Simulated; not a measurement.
**Computed properties of AlRu**

AlRu:
```xyz
2
Lattice="2.9826 0.0000 0.0000 0.0000 2.9826 0.0000 0.0000 0.0000 2.9826" Properties=species:S:1:pos:R:3 pbc="T T T"
Al     0.0000     0.0000     0.0000
Ru     1.4913     1.4913     1.4913
```

Space group Pm-3m (No. 221), CsCl type; conventional cell a = b = c = 2.983 Å, α = β = γ = 90.00°.

Method: DFT-r²SCAN with PAW potentials. Structure relaxed to zero pressure with the same functional. Other levels are named where they apply.

Cell and energy:

Volume per atom: 13.27 Å³
Density: 8.01 g/cm³
Formation energy from the elements (no fitted shifts): -0.71 eV/atom

Electronic structure:

- Electronic character = metallic (no gap)
- Density of states at the Fermi level = 0.78 states/eV per atom (mean over ±0.08 eV)

Mechanics:

Bulk modulus (Birch–Murnaghan fit): 220 GPa
Pressure derivative B′: 4.3
Elastic constants (relaxed ions, GPa): C11 = 347, C12 = 157, C44 = 136
Mechanical stability: stable (all eigenvalues of C positive)
Hill bulk and shear moduli: 221 and 118 GPa
Young's modulus: 300 GPa
Poisson's ratio: 0.27
Debye temperature from the elastic constants: 537 K

Measured values beside these (the calculation is for a static lattice, so differences also hold thermal and zero-point effects unless the basis says static lattice):

| quantity | measured | r²SCAN | basis and source |
|---|---|---|---|
| ΔH_f (eV/atom) | -0.64 | -0.71 | room temperature; 298 K; as given in Amanda Wang, Ryan Kingsbury, Matthew McDermott et al., Scientific Reports (2021), doi:10.1038/s41598-021-94550-5 |

The r²SCAN relaxation kept the symmetry of its start. The run is not spin-polarised. As this level gives no gap, shear constants depend on the k-mesh and smearing (Fermi–Dirac, 0.1 eV here). The references are the lowest solids computed at this level, not always the standard phases. Scalar-relativistic: spin–orbit coupling is off unless named, which matters more the heavier the elements.

Potentials: the later of the program's two PAW sets.
